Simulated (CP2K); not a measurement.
# SiH2Cl2 (dichlorosilane (DCS)) at B3LYP/6-31G(d) (spherical functions)

We compute the energy of SiH2Cl2 (dichlorosilane (DCS)). 

The results are computed with CP2K 2026.2.

1 further run of the same task is left out (set aside as unsound or not needed).

### 1 The system as given

The species is SiH2Cl2 (5 atoms), meant as a singlet with charge 0. SMILES: `Cl[SiH2]Cl`. The coordinates come from a PBE0-D4/def2-TZVP relaxation.

Bond lengths: Cl1–Si2 2.040 Å, Si2–Cl3 2.040 Å, Si2–H4 1.476 Å, Si2–H5 1.476 Å. Angles: Cl1–Si2–Cl3 110.1°, Cl1–Si2–H4 108.5°, Cl1–Si2–H5 108.5°, Cl3–Si2–H4 108.5°, Cl3–Si2–H5 108.5°, H4–Si2–H5 112.7°.

### 2 A single-point energy at B3LYP/6-31G(d) (spherical functions)

run.inp reads:

```
&GLOBAL
   PROJECT_NAME run
   RUN_TYPE ENERGY
   PRINT_LEVEL MEDIUM
&END GLOBAL
&FORCE_EVAL
   METHOD Quickstep
   &DFT
      BASIS_SET_FILE_NAME ./6_31gs.basis
      POTENTIAL_FILE_NAME POTENTIAL
      CHARGE 0
      MULTIPLICITY 1
      &QS
         METHOD GAPW
         EPS_DEFAULT 1.0E-10
      &END QS
      &MGRID
         CUTOFF 280
         REL_CUTOFF 50
         NGRIDS 4
      &END MGRID
      &POISSON
         PERIODIC NONE
         POISSON_SOLVER WAVELET
      &END POISSON
      &SCF
         SCF_GUESS ATOMIC
         EPS_SCF 1.0E-07
         MAX_SCF 150
         ADDED_MOS 3
         &DIAGONALIZATION
            ALGORITHM STANDARD
         &END DIAGONALIZATION
         &MIXING
            METHOD DIRECT_P_MIXING
            ALPHA 0.4
         &END MIXING
      &END SCF
      &XC
         &XC_FUNCTIONAL
            &HYB_GGA_XC_B3LYP
            &END HYB_GGA_XC_B3LYP
         &END XC_FUNCTIONAL
         &HF
            FRACTION 0.2
            &SCREENING
               EPS_SCHWARZ 1.0E-10
               SCREEN_ON_INITIAL_P F
            &END SCREENING
            &INTERACTION_POTENTIAL
               POTENTIAL_TYPE COULOMB
            &END INTERACTION_POTENTIAL
            &MEMORY
               MAX_MEMORY 1050
            &END MEMORY
         &END HF
      &END XC
      &PRINT
         &MOMENTS
            PERIODIC F
            REFERENCE COM
            MAX_MOMENT 1
         &END MOMENTS
         &MO ON
            ENERGIES T
            OCCUPATION_NUMBERS T
            NDIGITS 6
            &EACH
               QS_SCF 0
            &END EACH
            ADD_LAST NUMERIC
         &END MO
         &LOWDIN ON
         &END LOWDIN
         &HIRSHFELD OFF
         &END HIRSHFELD
      &END PRINT
   &END DFT
   &SUBSYS
      &CELL
         ABC [angstrom] 12.9 12.9 12.9
         PERIODIC NONE
      &END CELL
      &COORD
         Cl    -1.036100    -0.393400     1.609300
         Si     0.136800    -0.071700    -0.028900
         Cl    -0.799200     1.196800    -1.324000
         H      0.352000    -1.362200    -0.711200
         H      1.396500     0.556600     0.413400
      &END COORD
      &TOPOLOGY
         &CENTER_COORDINATES
         &END CENTER_COORDINATES
      &END TOPOLOGY
      &KIND Cl
         BASIS_SET 6-31Gs
         POTENTIAL ALL
         LEBEDEV_GRID 194
         RADIAL_GRID 100
      &END KIND
      &KIND Si
         BASIS_SET 6-31Gs
         POTENTIAL ALL
         LEBEDEV_GRID 194
         RADIAL_GRID 100
      &END KIND
      &KIND H
         BASIS_SET 6-31Gs
         POTENTIAL ALL
         LEBEDEV_GRID 194
         RADIAL_GRID 100
      &END KIND
   &END SUBSYS
&END FORCE_EVAL
```

Run with:

```console
$ OMP_NUM_THREADS=1 cp2k.psmp run.inp > run.out
```

**Question.** What will come out? Wanted: total energy; dipole moment; HOMO energy; LUMO energy; HOMO–LUMO gap.

**Answer.** As computed:

At B3LYP/6-31G* (spherical functions):

```
     quantity           value
 total energy  -1211.17187 Eh
dipole moment          1.56 D
  HOMO energy        -8.86 eV
  LUMO energy        -0.14 eV
HOMO–LUMO gap         8.72 eV
```

What this shows: Experiment gives 1.13 D for the dipole moment (NIST CCCBDB), so the computed value is 0.43 D (38 %) too high.

**Sources of the measured values.**

NIST CCCBDB quotes, for the gas: dipole moment 1.13 D.

Timing: the CP2K run behind this (5 atoms in its input) took 1.7 min of wall time on one thread of Intel Xeon at 2.7 GHz. The host was shared with other jobs.
